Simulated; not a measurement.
System: fcc Au. Method: PBE (plane waves, PAW).

Numerical settings: plane-wave cutoff 500 eV, 4×4×4 k mesh, Fermi–Dirac smearing 0.1 eV, cell of 108 sites, scalar-relativistic PAW data made under PBE.

Task: Predict the vacancy formation energy and vacancy formation energy before relaxation.

Result: 
- vacancy formation energy = 0.45 eV
- vacancy formation energy before relaxation = 0.56 eV

Measured, for comparison: vacancy formation energy 0.89 ± 0.04 eV (no zero-point or thermal correction, monovacancy; as tabulated in Mehl and Papaconstantopoulos (1996), arXiv:mtrl-th/9602003). Computed (rounded) less measured: vacancy formation energy -0.44 eV.

Note: energies are extrapolated to zero smearing, and mesh and cell size move such values by some hundredths of an eV or more.

Spin–orbit coupling is not included; it can shift volumes and moduli of such heavy elements.

Static lattice: no zero-point or thermal effects.

The result took roughly 2.7 core-hours.
